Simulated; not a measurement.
Q: BaF2 (fluorite, Fm-3m) is relaxed with DFT-LDA with PAW potentials. What lattice parameters of the conventional cell result?

A: a = 6.044 Å.

Q: Is it a metal or does it have a gap at this level?

A: A gap of 6.76 eV, indirect.

Measured, for comparison: gap (eV) 10.50 [temperature not stated; as given in Andrés Aguado, Andrés Ayuela, José M. López et al., Journal of the Physical Society of Japan (1999), arXiv:cond-mat/9901145] against 6.76 (no spin–orbit coupling). The calculation is for a static lattice.

Symmetry was held in the LDA relaxation. Spin–orbit coupling is left out wherever it is not named.

Potentials: the later of the program's two PAW sets.
